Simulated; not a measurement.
# BH3 (singlet): trial inputs and their diagnosis at distance B1–H2 = 1.634 Å

2 inputs are run for BH3 (singlet) as typed; the log has to tell whether the result can be used and what must change.

Program: an electronic-structure code, Gaussian basis. Level of theory: the settings change from run to run. These are calculated values, not measurements.

### 1 What is computed

The geometry derives from a PBE0/def2-TZVP stationary point (not a proven minimum). One bond is set to the value named and the two fragments are kept rigid.

4 atoms, charge 0, spin multiplicity 1.

Atoms are counted from 1 here; the program's logs count them from 0.

Bond lengths: B1–H3 1.193 Å, B1–H4 1.193 Å. Angles: H3–B1–H4 120.0°.

### 2 Attempt 1

The input, in.yaml:

```yaml
crystal:
  periodic: [false, false, false]
  atoms:
    - {symbol: B, position_ang: [-0.032093, -0.000391, 0.000007]}
    - {symbol: H, position_ang: [1.601785, 0.019538, -0.000346]}
    - {symbol: H, position_ang: [-0.641388, 1.025821, -0.002830]}
    - {symbol: H, position_ang: [-0.616174, -1.041160, 0.003102]}
basis:
  gaussian: {orbitals: cc-pVDZ, fitting: {mean_field: def2-universal-jkfit}}
magnetization: {spin_polarized: false}
correlation: {method: mp2, frozen_orbitals: {B: 0}}
```

Command:

```bash
> dft run in.yaml --threads 1 --pin off --events-out ev --progress --plain --max-ram 2393MiB
```

The log of the run:

```text
Functional definition: HF
  name "HF"
  cite "Fock, Z. Phys. 61, 126 (1930) doi:10.1007/BF01340294"
  parent pbe
  exchange = exact_x
  correlation = 0
Error: "frozen_orbitals" has no count for H
```

It took 0.03 s on 1 thread of Intel Xeon 6975P-C, shared host.

Diagnosis: The run was refused. The frozen-orbital counts are incomplete or too large. To mend it, leave frozen_orbitals out, or give each element a count that its core has.

### 3 Attempt 2

The input, in.yaml:

```yaml
crystal:
  periodic: [false, false, false]
  atoms:
    - {symbol: B, position_ang: [-0.032093, -0.000391, 0.000007]}
    - {symbol: H, position_ang: [1.601785, 0.019538, -0.000346]}
    - {symbol: H, position_ang: [-0.641388, 1.025821, -0.002830]}
    - {symbol: H, position_ang: [-0.616174, -1.041160, 0.003102]}
basis:
  gaussian: {orbitals: STO-3G}
magnetization: {spin_polarized: false}
correlation: {method: sc_nevpt2, electrons: all}
```

The command is unchanged.

The log of the run:

```text
Error: this correlation method needs an active space: name one as the reference
```

It took 0.03 s on 1 thread of Intel Xeon 6975P-C, shared host.

What is wrong: The run was refused. This method needs an active space and has none. Fix: add an active_space block.

### 4 Summary

```csv
attempt,level,ended,cause,time
1,MP2 on RHF/cc-pVDZ,refused,the frozen-orbital counts are incomplete or too large,0.03 s
2,'sc_nevpt2'/STO-3G,refused,this method needs an active space and has none,0.03 s
```

2 refused.
